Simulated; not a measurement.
Ge (diamond, Fd-3m) is relaxed with DFT-LDA with PAW potentials. What lattice parameters of the conventional cell result?

a = 5.622 Å.

Is it a metal or does it have a gap at this level?

No gap at this level.

Measured, for comparison: gap (eV) 0.79 [static lattice; as given in Anna Miglio, Véronique Brousseau-Couture, Emile Godbout et al., npj Computational Materials (2020), arXiv:2011.12765] against 0.00 (no spin–orbit coupling); a (Å) 5.644 [static lattice; 0 K; as given in Daniel Mejia-Rodriguez, S. B. Trickey, Physical review. B. (2018), arXiv:1807.09216] against 5.622. The calculation is for a static lattice.

The LDA relaxation kept the symmetry of its start. Spin–orbit coupling is left out wherever it is not named.

Potentials: the later of the program's two PAW sets.
